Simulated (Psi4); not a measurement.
**wB97X/cc-pVDZ run of C2H4Cl2 (1,1-dichloroethane)**

What is the energy change on altering one bond length of C2H4Cl2 (1,1-dichloroethane) at wB97X/cc-pVDZ? 

Program for the calculation: Psi4 1.11.

2 further runs of the same task are left out: 2 set aside as unsound or not needed.

**Experimental background.**

From NIST CCCBDB, for the gas: dipole moment 2.06 D.

The results are compared with them further down.

## Step 1: The molecule

C2H4Cl2: 8 atoms, total charge 0, spin state singlet. SMILES: `CC(Cl)Cl`. Geometry: relaxed at PBE0-D4/def2-TZVP.

Bond lengths: C1–C2 1.504 Å, C2–Cl3 1.777 Å, C2–Cl4 1.777 Å, C1–H5 1.090 Å, C1–H6 1.091 Å, C1–H7 1.091 Å, C2–H8 1.087 Å. Some angles: C1–C2–Cl3 110.8°, C1–C2–Cl4 110.8°, Cl3–C2–Cl4 110.4°, C1–C2–H8 112.5°, Cl3–C2–H8 106.0°, Cl4–C2–H8 106.0°, C2–C1–H5 110.4°, C2–C1–H6 109.6°, C2–C1–H7 109.6°, H5–C1–H6 109.0°.

## Step 2: Energy and forces at wB97X/cc-pVDZ

Contents of calc.dat:

```
memory 2.2 GB

molecule mol {
  0 1
  C      0.213020     0.798120    -0.002120
  C     -0.185930    -0.645420     0.131760
  Cl     1.107800    -1.715690    -0.450970
  Cl    -1.697540    -0.967710    -0.745710
  H      0.389570     1.047800    -1.048450
  H     -0.583060     1.435840     0.385990
  H      1.127130     0.979860     0.565730
  H     -0.370980    -0.932790     1.163760
  symmetry c1
}

set {
  basis cc-pVDZ
  puream true
  e_convergence 1e-09
  d_convergence 1e-08
  scf_type pk
  dft_radial_points 99
  dft_spherical_points 590
}

e, wfn = gradient('wb97x', return_wfn=True)
```

On the command line:

```console
$ psi4 calc.dat calc.out -n 1
```

calc.out:

```text
[...]
  Running in c1 symmetry.
[...]
  Nuclear repulsion =  209.822857765772625
[...]
  Multiplicity = 1
[...]
  Nalpha       = 25
  Nbeta        = 25
[...]
    Number of basis functions: 84
[...]
   @RKS iter   1:  -998.92803267398813   -1.72195e-01   4.58662e-03 DIIS/ADIIS
[...]
   @RKS iter  11:  -999.00907544943857   -8.64020e-12   6.63315e-09 DIIS
[...]
    Orbital Energies [Eh]
    ---------------------
    Doubly Occupied:
       1A   -101.513262     2A   -101.513261     3A    -10.396118
       4A    -10.291897     5A     -9.551342     6A     -9.551296
       7A     -7.313449     8A     -7.313448     9A     -7.302632
      10A     -7.302631    11A     -7.302388    12A     -7.302386
      13A     -1.045870    14A     -0.950888    15A     -0.880193
      16A     -0.739510    17A     -0.610263    18A     -0.582811
      19A     -0.553309    20A     -0.502954    21A     -0.498170
      22A     -0.430971    23A     -0.425295    24A     -0.405849
      25A     -0.403662
[...]
  @RKS Final Energy:  -999.00907544943857
   => Energetics <=
    Nuclear Repulsion Energy =            209.8228577657726248
    One-Electron Energy =               -1793.3244422461825707
    Two-Electron Energy =                 636.0913681704905684
    DFT Exchange-Correlation Energy =     -51.5988591395192202
    Empirical Dispersion Energy =           0.0000000000000000
    VV10 Nonlocal Energy =                  0.0000000000000000
    Total Energy =                       -999.0090754494385692
[...]
 Multipole Moments:
 ------------------------------------------------------------------------------------
     Multipole            Electronic (a.u.)      Nuclear  (a.u.)        Total (a.u.)
 ------------------------------------------------------------------------------------
 L = 1.  Multiply by 2.5417464519 to convert [e a0] to [Debye]
 Dipole X            :         -1.3366341            1.4538219            0.1171878
 Dipole Y            :         -5.9349944            6.5811276            0.6461332
 Dipole Z            :         -2.3395803            2.8639390            0.5243588
 Magnitude           :                                                    0.8403411
[...]
  -Total Gradient:
     Atom            X                  Y                   Z
    ------   -----------------  -----------------  -----------------
       1        0.000209411492     0.000493331592    -0.000808464157
       2       -0.000165016378     0.000164289114     0.001994133617
       3       -0.003331022469     0.002731170876     0.001520313187
       4        0.003876412504     0.000810005740     0.002278264780
       5       -0.000940834505    -0.001223268517     0.005858315042
       6        0.004013502151    -0.003300135077    -0.002008651408
       7       -0.004635046943    -0.000991938963    -0.002915361803
       8        0.000968728771     0.001299232774    -0.005925661646
[...]
```

Run time: 2.1 min. Hardware: 1 thread of Intel Xeon Platinum 8259CL at 2.50GHz (Skylake/Cascade Lake), shared host; peak memory 1.5 GiB.

## Step 3: The distorted shape

Contents of calc.py:

```python
import psi4

psi4.set_memory(2200000000)
psi4.set_num_threads(1)
psi4.set_output_file('c2h4cl2.out', False)

molecule = psi4.geometry("""
0 1
C     -0.11571360     1.40518901    -0.32595319
C     -0.86961984    -1.32270624    -0.07295666
Cl     1.57517554    -3.34522342    -1.17415676
Cl    -3.72614874    -1.93174607    -1.73113464
H      0.21791755     1.87701583    -2.30323033
H     -1.62008677     2.61030515     0.40746842
H      2.12996701     1.85166704     1.06907476
H     -1.21931366    -1.86575684     1.87724070
units au
symmetry c1
""")

psi4.set_options({
    'basis': 'cc-pVDZ',
    'puream': True,
    'e_convergence': 1e-09,
    'd_convergence': 1e-08,
    'scf_type': 'pk',
    'dft_radial_points': 99,
    'dft_spherical_points': 590,
})

energy_value, wavefunction = psi4.gradient('wb97x', return_wfn=True)
psi4.oeprop(wavefunction, 'MULLIKEN_CHARGES', 'DIPOLE', 'WIBERG_LOWDIN_INDICES', title='WB97X')
print('gradient / Eh bohr^-1')
print(energy_value.np.round(6))
print(f'energy = {wavefunction.energy():.10f} Eh')
```

On the command line:

```console
$ python calc.py
```

c2h4cl2.out, cut to the lines that bear on the results:

```text
[...]
  Running in c1 symmetry.
[...]
  Nuclear repulsion =  208.578581348820990
[...]
  Multiplicity = 1
[...]
  Nalpha       = 25
  Nbeta        = 25
[...]
    Number of basis functions: 84
[...]
   @RKS iter   1:  -998.89025720110806   -2.79422e-01   4.39698e-03 ADIIS/DIIS
[...]
   @RKS iter  11:  -998.97194239535850   -5.68434e-12   5.78896e-09 DIIS
[...]
  @RKS Final Energy:  -998.97194239535850
   => Energetics <=
    Nuclear Repulsion Energy =            208.5785813488209897
    One-Electron Energy =               -1790.8091254304806625
    Two-Electron Energy =                 634.7852095054979600
    DFT Exchange-Correlation Energy =     -51.5266078191968262
    Empirical Dispersion Energy =           0.0000000000000000
    VV10 Nonlocal Energy =                  0.0000000000000000
    Total Energy =                       -998.9719423953584965
[...]
  -Total Gradient:
     Atom            X                  Y                   Z
    ------   -----------------  -----------------  -----------------
       1       -0.069144960199    -0.012799251566    -0.044659531865
       2       -0.006521480180     0.000926374073    -0.001963762253
       3       -0.002580474174     0.003106774634     0.001820247086
       4        0.003612221607    -0.000867045076     0.002676025190
       5       -0.005577762052    -0.002256659441     0.004486554814
       6        0.000904574626    -0.004726497981    -0.005045479069
       7        0.078155263448     0.015483957464     0.048344250347
       8        0.001162805246     0.001099325444    -0.005663470618
[...]
 Multipole Moments:
 ------------------------------------------------------------------------------------
     Multipole            Electronic (a.u.)      Nuclear  (a.u.)        Total (a.u.)
[...]
  Mulliken Charges: (a.u.)
   Center  Symbol    Alpha    Beta     Spin     Total
       1     C     3.02463  3.02463  0.00000 -0.04925
       2     C     3.07550  3.07550  0.00000 -0.15099
       3    CL     8.53154  8.53154  0.00000 -0.06309
       4    CL     8.53110  8.53110  0.00000 -0.06221
       5     H     0.46447  0.46447  0.00000  0.07107
       6     H     0.46706  0.46706  0.00000  0.06588
       7     H     0.46273  0.46273  0.00000  0.07453
       8     H     0.44297  0.44297  0.00000  0.11407
   Total alpha = 25.00000, Total beta = 25.00000, Total charge = -0.00000
[...]
```

On the terminal:

```text
gradient / Eh bohr^-1
[[-0.069145 -0.012799 -0.04466 ]
 [-0.006521  0.000926 -0.001964]
 [-0.00258   0.003107  0.00182 ]
 [ 0.003612 -0.000867  0.002676]
 [-0.005578 -0.002257  0.004487]
 [ 0.000905 -0.004726 -0.005045]
 [ 0.078155  0.015484  0.048344]
 [ 0.001163  0.001099 -0.005663]]
energy = -998.9719423954 Eh
```

It took 2.3 min on 1 thread of Intel Xeon Platinum 8259CL at 2.50GHz (Skylake/Cascade Lake), shared host; peak memory 1.5 GiB.

## Step 4: What came out

At wB97X/cc-pVDZ:

| quantity | value |
| --- | --- |
| first shape: total energy | -999.00908 Eh |
| first shape: dipole moment | 2.14 D |
| first shape: HOMO energy | -10.98 eV |
| first shape: LUMO energy | 2.67 eV |
| first shape: HOMO–LUMO gap | 13.65 eV |
| first shape: largest force on an atom | 0.316 eV/Å |
| distorted shape: total energy | -998.97194 Eh |
| distorted shape: dipole moment | 1.97 D |
| distorted shape: HOMO energy | -10.98 eV |
| distorted shape: LUMO energy | 2.62 eV |
| distorted shape: HOMO–LUMO gap | 13.60 eV |
| distorted shape: largest force on an atom | 4.792 eV/Å |
| energy change with the C1–H7 bond stretched from 1.091 to 1.419 Å | 1.010 eV |

In words: With the C1–H7 bond stretched from 1.091 to 1.419 Å the energy rises by 1.01 eV (97 kJ/mol). The first shape isn't relaxed at this level, so the change isn't measured from a minimum. The largest force (first shape) is 0.32 eV/Å: the shape isn't a stationary point for this species at this level. The measured dipole moment is 2.06 D (NIST CCCBDB); the computed value is 0.08 D (4 %) too high.
